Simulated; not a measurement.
With the unnamed program at the LDA level (PAW), ZnCu₂SnSe₄ in the tetragonal phase (I-4; Pearson symbol tI16) relaxes to a = 5.596 Å, c = 11.193 Å. Zn has 4 nearest neighbours from 2.42 Å (tetrahedral); Cu on 2d has 4 nearest neighbours from 2.36 Å (tetrahedral); Cu on 2a has 4 nearest neighbours from 2.36 Å (tetrahedral); Sn has 4 nearest neighbours from 2.57 Å (tetrahedral). Against the elements it lies at -0.36 eV/atom, with no fitted shifts.

Electronic character: no gap, with almost no states at the Fermi level (zero-gap or semimetallic).

The bulk modulus is 73.1 GPa.

Measured, for comparison: c (Å) 11.360 [temperature not stated; as given in Sergiy Zamulko, Kristian Berland, Clas Persson, physica status solidi (a) (2018), arXiv:1806.03524] against 11.193. The calculation is for a static lattice.

Symmetry was held in the LDA relaxation. No spin polarisation was allowed. The references are the lowest solids computed at this level, not always the standard phases. Scalar-relativistic: spin–orbit coupling is off unless named, which matters more the heavier the elements.

Potentials: the later of the program's two PAW sets.
